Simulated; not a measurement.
# Property card for Al$_{2}$Se$_{3}$

Al₂Se₃:
```
Al2Se3
1.0
    5.97644     3.42089     0.00000
   -5.97644     3.42089     0.00000
   -3.83018     0.00000     6.36860
Al Se
4 6
Direct
  0.36245   0.44480   0.87064
  0.55520   0.63755   0.37064
  0.73521   0.13601   0.88350
  0.86399   0.26479   0.38350
  0.09101   0.08805   0.01314
  0.91195   0.90899   0.51314
  0.41474   0.75810   0.98513
  0.24190   0.58526   0.48513
  0.75216   0.42841   0.99759
  0.57159   0.24784   0.49759
```

Space group Cc (No. 9); conventional cell a = 11.953 Å, b = 6.842 Å, c = 7.432 Å, α = γ = 90.00°, β = 121.02°.

Method: the unnamed program at the PBE level (PAW). Geometry: relaxed at this level of theory. Other levels are named where they apply.

**Cell and energy**

```
Property                                                       Value
-----------------------------------------------------  -------------
Volume per atom                                             26.04 Å³
Density                                                   3.71 g/cm³
Formation energy from the elements (no fitted shifts)  -0.84 eV/atom
```

**Electronic structure**

```
Property                                                                                                                   Result
-----------------------  --------------------------------------------------------------------------------------------------------
Band gap                                                                                    1.80 eV (smallest direct gap 1.83 eV)
Valence-band maximum     on the Γ–C line, 37 % of the way from Γ (k = 0.135, 0.135, 0.000 in fractions of the reciprocal vectors)
Conduction-band minimum                                                                                                      at Γ
```

Measured values beside these (the calculation is for a static lattice, so differences also hold thermal and zero-point effects unless the basis says static lattice):

```tsv
quantity	measured	PBE	basis and source
gap (eV)	3.10	1.80 (no spin–orbit coupling)	compiled measured gap; kind and temperature not stated; temperature not stated; as given in Manish Kothakonda, Aaron D. Kaplan, Eric B. Isaacs et al., ACS Materials Au (2022), arXiv:2208.02841
```

The first step of the workflow began from a Materials Project structure, measured or hypothetical; the Crystallography Open Database files this formula in space group No. 9, but the cells were not matched. Its standing as an ambient phase is unchecked. The PBE relaxation kept the symmetry of its start; its stability against distortions is not shown here. The references are the lowest solids computed at this level, not always the standard phases. Spin–orbit coupling is left out wherever it is not named.

Potentials: the earlier of the program's two PAW sets.
